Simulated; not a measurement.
Q: KI (rock salt, space group No. 225) is relaxed with the unnamed program at the PBE level (PAW). What lattice parameters of the conventional cell result?

A: a = 7.182 Å.

Q: Is it a metal or does it have a gap at this level?

A: A gap of 3.86 eV, direct.

Measured, for comparison: gap (eV) 6.10 [temperature not stated; as given in arXiv:cond-mat/9809176] against 3.86 (no spin–orbit coupling). The calculation is for a static lattice.

Space group Fm-3m (rock salt). The PBE relaxation kept the symmetry of its start. Spin–orbit coupling is left out wherever it is not named.

Potentials: the later of the program's two PAW sets.
